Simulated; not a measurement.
Zinc-blende CuCl was calculated with r²SCAN0 (PAW).

Run with plane-wave cutoff 520 eV, 8×8×8 k mesh, Fermi–Dirac smearing 0.01 eV, no spin polarisation, scalar-relativistic PAW data made under PBE.

Cell (relaxed at this level):

```
CuCl
1.0
    0.00000     2.70193     2.70193
    2.70193     0.00000     2.70193
    2.70193     2.70193     0.00000
Cu Cl
1 1
Direct
  0.00000   0.00000   0.00000
  0.25000   0.25000   0.25000
```

Estimate the bulk modulus, band gap and pressure derivative B′ of the bulk modulus that the calculation returns.


- bulk modulus: 51.4 GPa
- band gap: 3.35 eV (on the SCF k mesh) (direct)
- pressure derivative B′ of the bulk modulus: 5.0

Measured, for comparison: band gap 3.39 eV (2 K, zero-point motion not removed; as tabulated in arXiv:1206.3780); bulk modulus 38.1 GPa (temperature not stated, not corrected to a static lattice; as tabulated in Gopakumar et al. (2017), arXiv:1612.07068). Computed (rounded) less measured: bulk modulus +35 %.
